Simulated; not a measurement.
# BeH (doublet): PBE, BLYP, r2SCAN, PBE0, B3LYP, wB97M-V, B2PLYP, RPA-PBE over vertical spin and charge gaps, cc-pVQZ

How well do these functionals follow the top wave-function level for BeH (doublet) over vertical spin and charge gaps?

Program: an electronic-structure code, Gaussian basis. Level of theory: cc-pVQZ, all electrons in the functionals, frozen cores in the correlation of double hybrids and RPA. These are calculated values, not measurements.

To be run: PBE, BLYP, r2SCAN, PBE0, B3LYP, wB97M-V, B2PLYP, RPA-PBE, at charge 0, doublet; charge 0, quartet; charge 1, singlet; charge 1, triplet (not every functional at every point).

21 further runs of the same task are left out: 9 for a known fault of the program, 4 that didn't finish, 8 set aside as unsound or not needed.

## Step 1: What is computed

The geometry is a PBE0/def2-TZVP stationary point (not a proven minimum).

2 atoms, charge 0, spin multiplicity 2.

Atoms are counted from 1 here; the program's logs count them from 0.

Bond lengths: Be1–H2 1.356 Å.

No dispersion term is added; wB97M-V holds VV10 nonlocal correlation. B3LYP takes the VWN-RPA correlation.

The geometry shown and the zero of energy belong to the point charge 0, doublet. The yardstick, FCI, and other wave-function levels (R restricted, U unrestricted, valence and pair active spaces) come from earlier runs.

## Step 2: PBE, charge 0, doublet

in.yaml

```yaml
crystal:
  periodic: [false, false, false]
  atoms:
    - {symbol: Be, position_ang: [0.000000, 0.000000, 0.000000]}
    - {symbol: H, position_ang: [0.000000, 0.000000, 1.356000]}
basis:
  gaussian: {orbitals: cc-pVQZ}
magnetization: {spin_polarized: true, initial_magnetization: 1}
hamiltonian: {xc: {name: PBE}}
output: {orbitals: {seedname: orbitals}}
```

Started as:

```sh
> dft run in.yaml --threads 1 --pin off --events-out ev --progress --plain --max-ram 2393MiB
```

What it wrote:

```text
Functional definition: PBE
  name "PBE"
  cite "Perdew, Burke & Ernzerhof, Phys. Rev. Lett. 77, 3865 (1996) doi:10.1103/PhysRevLett.77.3865"
  parent pbe
  parameter kappa = 0.804
  parameter beta = 0.06672455060314922
  exchange = pbe_x(kappa = kappa, mu = beta*pi^2/3)
  correlation = pbe_c(beta = beta)
252 factors; their error is unknown
mean field evaluation 1: about -413.4043 eV, gradient 8.8e0 eV
mean field evaluation 2: about -413.7156 eV, gradient 5.9e0 eV
mean field evaluation 4: about -414.1009 eV, gradient 1.0e-1 eV
mean field evaluation 8: about -414.0939 eV, gradient 3.6e-3 eV
mean field -414.09392988 eV, -15.2176712401 hartree, gradient 3.7e-5 eV, S^2 0.750717; 0 other end points of the search recorded, 0 dependent functions left out
reference -414.09396784 eV, -15.2176726353 hartree; 3, 2 occupied and 82, 83 virtual orbitals, 252 factors
Total energy: -414.09396784 eV, -15.2176726353 hartree
```

Run time: 0.45 s. Hardware: 1 thread of Intel Xeon Platinum 8488C, shared host.

From the report: ⟨S²⟩ of the determinant 0.751 (pure doublet: 0.75).

## Step 3: PBE, charge 0, quartet

Edit in.yaml of step 2 so:

```diff
@@ -7,3 +7,3 @@
   gaussian: {orbitals: cc-pVQZ}
-magnetization: {spin_polarized: true, initial_magnetization: 1}
+magnetization: {spin_polarized: true, initial_magnetization: 3}
 hamiltonian: {xc: {name: PBE}}
```

Same command.

What it wrote, shortened:

```text
Functional definition: PBE
  name "PBE"
  cite "Perdew, Burke & Ernzerhof, Phys. Rev. Lett. 77, 3865 (1996) doi:10.1103/PhysRevLett.77.3865"
  parent pbe
[...]
252 factors; their error is unknown
[...]
mean field -408.46033747 eV, -15.0106405377 hartree, gradient 3.5e-5 eV, S^2 3.750004; 2 other end points of the search recorded, 0 dependent functions left out
reference -408.46037838 eV, -15.0106420409 hartree; 4, 1 occupied and 81, 84 virtual orbitals, 252 factors
Total energy: -408.46037838 eV, -15.0106420409 hartree
```

Run time: 0.9 s. Hardware: 1 thread of Intel Xeon Platinum 8488C, shared host.

From the report: ⟨S²⟩ of the determinant 3.750 (pure quartet: 3.75).

From charge 0, doublet: +5.634 eV.

## Step 4: PBE, charge 1, singlet

Edit in.yaml of step 3 so:

```diff
@@ -7,3 +7,3 @@
   gaussian: {orbitals: cc-pVQZ}
-magnetization: {spin_polarized: true, initial_magnetization: 3}
+total_charge: 1
 hamiltonian: {xc: {name: PBE}}
```

Launched as before.

What it wrote, shortened:

```text
Functional definition: PBE
  name "PBE"
  cite "Perdew, Burke & Ernzerhof, Phys. Rev. Lett. 77, 3865 (1996) doi:10.1103/PhysRevLett.77.3865"
  parent pbe
[...]
252 factors; their error is unknown
[...]
mean field -405.66044536 eV, -14.9077464006 hartree, gradient 4.4e-6 eV, S^2 0.000000; 0 other end points of the search recorded, 0 dependent functions left out
reference -405.66047526 eV, -14.9077474992 hartree; 2, 2 occupied and 83, 83 virtual orbitals, 252 factors
Total energy: -405.66047526 eV, -14.9077474992 hartree
```

It took 0.33 s on 1 thread of Intel Xeon Platinum 8488C, shared host.

From charge 0, doublet: +8.433 eV.

## Step 5: PBE, charge 1, triplet

Edit in.yaml of step 4 so:

```diff
@@ -8,2 +8,3 @@
 total_charge: 1
+magnetization: {spin_polarized: true, initial_magnetization: 2}
 hamiltonian: {xc: {name: PBE}}
```

Launched as before.

What it wrote, shortened:

```text
Functional definition: PBE
  name "PBE"
  cite "Perdew, Burke & Ernzerhof, Phys. Rev. Lett. 77, 3865 (1996) doi:10.1103/PhysRevLett.77.3865"
  parent pbe
[...]
252 factors; their error is unknown
[...]
mean field -401.70360022 eV, -14.7623350236 hartree, gradient 4.9e-6 eV, S^2 2.000003; 0 other end points of the search recorded, 0 dependent functions left out
reference -401.70364421 eV, -14.7623366403 hartree; 3, 1 occupied and 82, 84 virtual orbitals, 252 factors
Total energy: -401.70364421 eV, -14.7623366403 hartree
```

Run time: 0.51 s. Hardware: 1 thread of Intel Xeon Platinum 8488C, shared host.

From the report: ⟨S²⟩ of the determinant 2.000 (pure triplet: 2.00).

From charge 0, doublet: +12.390 eV.

## Step 6: BLYP, charge 0, doublet

in.yaml

```yaml
crystal:
  periodic: [false, false, false]
  atoms:
    - {symbol: Be, position_ang: [0.000000, 0.000000, 0.000000]}
    - {symbol: H, position_ang: [0.000000, 0.000000, 1.356000]}
basis:
  gaussian: {orbitals: cc-pVQZ}
magnetization: {spin_polarized: true, initial_magnetization: 1}
hamiltonian: {xc: {name: BLYP}}
```

The command is unchanged.

What it wrote, shortened:

```text
Functional definition: BLYP
  name "BLYP"
  cite "Becke, Phys. Rev. A 38, 3098 (1988) doi:10.1103/PhysRevA.38.3098"
  cite "Lee, Yang & Parr, Phys. Rev. B 37, 785 (1988) doi:10.1103/PhysRevB.37.785"
[...]
252 factors; their error is unknown
[...]
mean field -414.95561471 eV, -15.2493375735 hartree, gradient 5.8e-5 eV, S^2 0.751043; 0 other end points of the search recorded, 0 dependent functions left out
reference -414.95585638 eV, -15.2493464547 hartree; 3, 2 occupied and 82, 83 virtual orbitals, 252 factors
Total energy: -414.95585638 eV, -15.2493464547 hartree
```

Run time: 0.51 s. Hardware: 1 thread of Intel Xeon Platinum 8488C, shared host.

From the report: ⟨S²⟩ of the determinant 0.751 (pure doublet: 0.75).

## Step 7: BLYP, charge 1, singlet

Edit in.yaml of step 6 so:

```diff
@@ -7,3 +7,3 @@
   gaussian: {orbitals: cc-pVQZ}
-magnetization: {spin_polarized: true, initial_magnetization: 1}
+total_charge: 1
 hamiltonian: {xc: {name: BLYP}}
```

The command is unchanged.

What it wrote, shortened:

```text
Functional definition: BLYP
  name "BLYP"
  cite "Becke, Phys. Rev. A 38, 3098 (1988) doi:10.1103/PhysRevA.38.3098"
  cite "Lee, Yang & Parr, Phys. Rev. B 37, 785 (1988) doi:10.1103/PhysRevB.37.785"
[...]
252 factors; their error is unknown
[...]
mean field -406.59787950 eV, -14.9421964698 hartree, gradient 1.5e-5 eV, S^2 0.000000; 0 other end points of the search recorded, 0 dependent functions left out
reference -406.59810604 eV, -14.9422047950 hartree; 2, 2 occupied and 83, 83 virtual orbitals, 252 factors
Total energy: -406.59810604 eV, -14.9422047950 hartree
```

It took 0.36 s on 1 thread of Intel Xeon Platinum 8488C, shared host.

From charge 0, doublet: +8.358 eV.

## Step 8: BLYP, charge 1, triplet

Edit in.yaml of step 7 so:

```diff
@@ -8,2 +8,3 @@
 total_charge: 1
+magnetization: {spin_polarized: true, initial_magnetization: 2}
 hamiltonian: {xc: {name: BLYP}}
```

Same command.

What it wrote, shortened:

```text
Functional definition: BLYP
  name "BLYP"
  cite "Becke, Phys. Rev. A 38, 3098 (1988) doi:10.1103/PhysRevA.38.3098"
  cite "Lee, Yang & Parr, Phys. Rev. B 37, 785 (1988) doi:10.1103/PhysRevB.37.785"
[...]
252 factors; their error is unknown
[...]
mean field -402.45821182 eV, -14.7900664884 hartree, gradient 8.2e-6 eV, S^2 2.000007; 0 other end points of the search recorded, 0 dependent functions left out
reference -402.45849598 eV, -14.7900769311 hartree; 3, 1 occupied and 82, 84 virtual orbitals, 252 factors
Total energy: -402.45849598 eV, -14.7900769311 hartree
```

It took 0.5 s on 1 thread of Intel Xeon Platinum 8488C, shared host.

From the report: ⟨S²⟩ of the determinant 2.000 (pure triplet: 2.00).

From charge 0, doublet: +12.497 eV.

## Step 9: r2SCAN, charge 0, doublet

in.yaml

```yaml
crystal:
  periodic: [false, false, false]
  atoms:
    - {symbol: Be, position_ang: [0.000000, 0.000000, 0.000000]}
    - {symbol: H, position_ang: [0.000000, 0.000000, 1.356000]}
basis:
  gaussian: {orbitals: cc-pVQZ}
magnetization: {spin_polarized: true, initial_magnetization: 1}
hamiltonian: {xc: {name: r2SCAN}}
```

Same command.

What it wrote, shortened:

```text
Functional definition: r2SCAN
  name "r2SCAN"
  cite "Furness, Kaplan, Ning, Perdew & Sun, J. Phys. Chem. Lett. 11, 8208 (2020) doi:10.1021/acs.jpclett.0c02405"
  cite "Furness, Kaplan, Ning, Perdew & Sun, J. Phys. Chem. Lett. 11, 9248 (2020) doi:10.1021/acs.jpclett.0c03077"
  parent r2scan
[...]
252 factors; their error is unknown
[...]
mean field -414.83067449 eV, -15.2447461051 hartree, gradient 1.9e-5 eV, S^2 0.752124; 0 other end points of the search recorded, 0 dependent functions left out
reference -414.83069275 eV, -15.2447467762 hartree; 3, 2 occupied and 82, 83 virtual orbitals, 252 factors
Total energy: -414.83069275 eV, -15.2447467762 hartree
```

It took 0.78 s on 1 thread of Intel Xeon Platinum 8488C, shared host.

From the report: ⟨S²⟩ of the determinant 0.752 (pure doublet: 0.75).

## Step 10: r2SCAN, charge 0, quartet

Edit in.yaml of step 9 so:

```diff
@@ -7,3 +7,3 @@
   gaussian: {orbitals: cc-pVQZ}
-magnetization: {spin_polarized: true, initial_magnetization: 1}
+magnetization: {spin_polarized: true, initial_magnetization: 3}
 hamiltonian: {xc: {name: r2SCAN}}
```

The command is unchanged.

What it wrote, shortened:

```text
Functional definition: r2SCAN
  name "r2SCAN"
  cite "Furness, Kaplan, Ning, Perdew & Sun, J. Phys. Chem. Lett. 11, 8208 (2020) doi:10.1021/acs.jpclett.0c02405"
  cite "Furness, Kaplan, Ning, Perdew & Sun, J. Phys. Chem. Lett. 11, 9248 (2020) doi:10.1021/acs.jpclett.0c03077"
  parent r2scan
[...]
252 factors; their error is unknown
[...]
mean field -409.26766378 eV, -15.0403092322 hartree, gradient 6.0e-6 eV, S^2 3.750013; 2 other end points of the search recorded, 0 dependent functions left out
reference -409.26768103 eV, -15.0403098661 hartree; 4, 1 occupied and 81, 84 virtual orbitals, 252 factors
Total energy: -409.26768103 eV, -15.0403098661 hartree
```

It took 1.6 s on 1 thread of Intel Xeon Platinum 8488C, shared host.

From the report: ⟨S²⟩ of the determinant 3.750 (pure quartet: 3.75).

From charge 0, doublet: +5.563 eV.

## Step 11: r2SCAN, charge 1, singlet

Edit in.yaml of step 10 so:

```diff
@@ -7,3 +7,3 @@
   gaussian: {orbitals: cc-pVQZ}
-magnetization: {spin_polarized: true, initial_magnetization: 3}
+total_charge: 1
 hamiltonian: {xc: {name: r2SCAN}}
```

Same command.

What it wrote, shortened:

```text
Functional definition: r2SCAN
  name "r2SCAN"
  cite "Furness, Kaplan, Ning, Perdew & Sun, J. Phys. Chem. Lett. 11, 8208 (2020) doi:10.1021/acs.jpclett.0c02405"
  cite "Furness, Kaplan, Ning, Perdew & Sun, J. Phys. Chem. Lett. 11, 9248 (2020) doi:10.1021/acs.jpclett.0c03077"
  parent r2scan
[...]
252 factors; their error is unknown
[...]
mean field -406.39531482 eV, -14.9347523551 hartree, gradient 1.2e-5 eV, S^2 0.000000; 0 other end points of the search recorded, 0 dependent functions left out
reference -406.39532358 eV, -14.9347526768 hartree; 2, 2 occupied and 83, 83 virtual orbitals, 252 factors
Total energy: -406.39532358 eV, -14.9347526768 hartree
```

It took 0.51 s on 1 thread of Intel Xeon Platinum 8488C, shared host.

From charge 0, doublet: +8.435 eV.

## Step 12: r2SCAN, charge 1, triplet

Edit in.yaml of step 11 so:

```diff
@@ -8,2 +8,4 @@
 total_charge: 1
+magnetization: {spin_polarized: true, initial_magnetization: 2}
 hamiltonian: {xc: {name: r2SCAN}}
+output: {forces: true}
```

The command is unchanged.

What it wrote, shortened:

```text
Functional definition: r2SCAN
  name "r2SCAN"
  cite "Furness, Kaplan, Ning, Perdew & Sun, J. Phys. Chem. Lett. 11, 8208 (2020) doi:10.1021/acs.jpclett.0c02405"
  cite "Furness, Kaplan, Ning, Perdew & Sun, J. Phys. Chem. Lett. 11, 9248 (2020) doi:10.1021/acs.jpclett.0c03077"
  parent r2scan
[...]
252 factors; their error is unknown
[...]
mean field -402.50058439 eV, -14.7916236517 hartree, gradient 8.1e-6 eV, S^2 2.000014; 0 other end points of the search recorded, 0 dependent functions left out
[...]
reference -402.50059942 eV, -14.7916242039 hartree; 3, 1 occupied and 82, 84 virtual orbitals, 252 factors
Total energy: -402.50059942 eV, -14.7916242039 hartree
Atom 0 at     0.000000     0.000000     0.000000 Å, force    -0.000000    -0.000000    -3.945909 eV/Å
Atom 1 at     0.000000     0.000000     1.356000 Å, force     0.000000     0.000000     3.945909 eV/Å
Dipole moment:     0.000000     0.000000     0.437720 e Å
```

Run time: 0.81 s. Hardware: 1 thread of Intel Xeon Platinum 8488C, shared host.

From the report: ⟨S²⟩ of the determinant 2.000 (pure triplet: 2.00).

From charge 0, doublet: +12.330 eV.

## Step 13: PBE0, charge 0, doublet

in.yaml

```yaml
crystal:
  periodic: [false, false, false]
  atoms:
    - {symbol: Be, position_ang: [0.000000, 0.000000, 0.000000]}
    - {symbol: H, position_ang: [0.000000, 0.000000, 1.356000]}
basis:
  gaussian: {orbitals: cc-pVQZ}
magnetization: {spin_polarized: true, initial_magnetization: 1}
hamiltonian: {xc: {name: PBE0}}
output: {orbitals: {seedname: orbitals}}
```

The command is unchanged.

What it wrote, shortened:

```text
Functional definition: PBE0
  name "PBE0"
  cite "Adamo & Barone, J. Chem. Phys. 110, 6158 (1999) doi:10.1063/1.478522"
  cite "Perdew, Burke & Ernzerhof, Phys. Rev. Lett. 77, 3865 (1996) doi:10.1103/PhysRevLett.77.3865"
  parent pbe
[...]
252 factors; their error is unknown
[...]
mean field -414.33552903 eV, -15.2265498450 hartree, gradient 1.8e-5 eV, S^2 0.751074; 0 other end points of the search recorded, 0 dependent functions left out
reference -414.33555814 eV, -15.2265509149 hartree; 3, 2 occupied and 82, 83 virtual orbitals, 252 factors
Total energy: -414.33555814 eV, -15.2265509149 hartree
```

Run time: 0.45 s. Hardware: 1 thread of Intel Xeon Platinum 8488C, shared host.

From the report: ⟨S²⟩ of the determinant 0.751 (pure doublet: 0.75).

## Step 14: PBE0, charge 0, quartet

Edit in.yaml of step 13 so:

```diff
@@ -7,3 +7,3 @@
   gaussian: {orbitals: cc-pVQZ}
-magnetization: {spin_polarized: true, initial_magnetization: 1}
+magnetization: {spin_polarized: true, initial_magnetization: 3}
 hamiltonian: {xc: {name: PBE0}}
```

Same command.

What it wrote, shortened:

```text
Functional definition: PBE0
  name "PBE0"
  cite "Adamo & Barone, J. Chem. Phys. 110, 6158 (1999) doi:10.1063/1.478522"
  cite "Perdew, Burke & Ernzerhof, Phys. Rev. Lett. 77, 3865 (1996) doi:10.1103/PhysRevLett.77.3865"
  parent pbe
[...]
252 factors; their error is unknown
[...]
mean field -408.70221381 eV, -15.0195293291 hartree, gradient 4.8e-5 eV, S^2 3.750003; 1 other end points of the search recorded, 0 dependent functions left out
reference -408.70224513 eV, -15.0195304802 hartree; 4, 1 occupied and 81, 84 virtual orbitals, 252 factors
Total energy: -408.70224513 eV, -15.0195304802 hartree
```

Run time: 0.66 s. Hardware: 1 thread of Intel Xeon Platinum 8488C, shared host.

From the report: ⟨S²⟩ of the determinant 3.750 (pure quartet: 3.75).

From charge 0, doublet: +5.633 eV.

## Step 15: PBE0, charge 1, singlet

Edit in.yaml of step 14 so:

```diff
@@ -7,3 +7,3 @@
   gaussian: {orbitals: cc-pVQZ}
-magnetization: {spin_polarized: true, initial_magnetization: 3}
+total_charge: 1
 hamiltonian: {xc: {name: PBE0}}
```

The command is unchanged.

What it wrote, shortened:

```text
Functional definition: PBE0
  name "PBE0"
  cite "Adamo & Barone, J. Chem. Phys. 110, 6158 (1999) doi:10.1063/1.478522"
  cite "Perdew, Burke & Ernzerhof, Phys. Rev. Lett. 77, 3865 (1996) doi:10.1103/PhysRevLett.77.3865"
  parent pbe
[...]
252 factors; their error is unknown
[...]
mean field -405.88678125 eV, -14.9160640910 hartree, gradient 1.1e-5 eV, S^2 0.000000; 0 other end points of the search recorded, 0 dependent functions left out
reference -405.88680240 eV, -14.9160648681 hartree; 2, 2 occupied and 83, 83 virtual orbitals, 252 factors
Total energy: -405.88680240 eV, -14.9160648681 hartree
```

Run time: 0.3 s. Hardware: 1 thread of Intel Xeon Platinum 8488C, shared host.

From charge 0, doublet: +8.449 eV.

[end of part 1 of 3]
